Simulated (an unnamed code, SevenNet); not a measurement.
**Enthalpy of formation of zinc-blende InAs: levels of theory against measurement**

Reference value: -0.31 eV/atom (measured, 298 K, not corrected to a static lattice; as tabulated in Zhang et al. (2018), doi:10.1038/s41524-018-0065-z).

| level (code) | value (eV/atom) |
|---|---|
| SevenNet-l3i5 | -0.230 |
| LDA (unnamed code) | -0.205 |
| PBE (unnamed code) | (withheld) |
| PBEsol (unnamed code) | -0.198 |
| PBE-D3(BJ) (unnamed code) | (withheld) |
| rVV10 (unnamed code) | -0.200 |
| r²SCAN-D4 (unnamed code) | (withheld) |
| r²SCAN+rVV10 (unnamed code) | -0.360 |

Problem. Some entries are withheld; supply them.

Solution. 
- PBE (unnamed code), value (eV/atom): -0.243
- PBE-D3(BJ) (unnamed code), value (eV/atom): -0.175
- r²SCAN-D4 (unnamed code), value (eV/atom): -0.378

Differences against the reference: SevenNet-l3i5 +0.080 eV/atom, LDA +0.105 eV/atom, PBE +0.067 eV/atom, PBEsol +0.112 eV/atom, PBE-D3(BJ) +0.135 eV/atom, rVV10 +0.110 eV/atom, r²SCAN-D4 -0.068 eV/atom, r²SCAN+rVV10 -0.050 eV/atom.

Once the reference is moved by up to 0.030 eV/atom (a margin picked here for doubts on the reference and the settings, and for temperature and zero-point motion) and values within 0.010 eV/atom count as equal, the nearest can be r²SCAN+rVV10 (-0.050 eV/atom) or PBE (+0.067 eV/atom). By the same margin the farthest can be PBE-D3(BJ) (+0.135 eV/atom) or r²SCAN-D4 (-0.068 eV/atom).

The reference isn't brought to a static lattice, while the calculations are for one, so the differences are not the levels' errors alone.  Density-functional levels without +SOC have no spin–orbit coupling, which shifts binding energies of heavy elements. Each level is taken at its own relaxed cell. The unnamed code's density-functional and Hartree–Fock values are scalar-relativistic unless marked +SOC, with PAW data made under PBE.

Machine-learned potentials (SevenNet-l3i5) are trained on DFT data: a solid inside that data is no test of them.

Differences are worked out from the printed values.
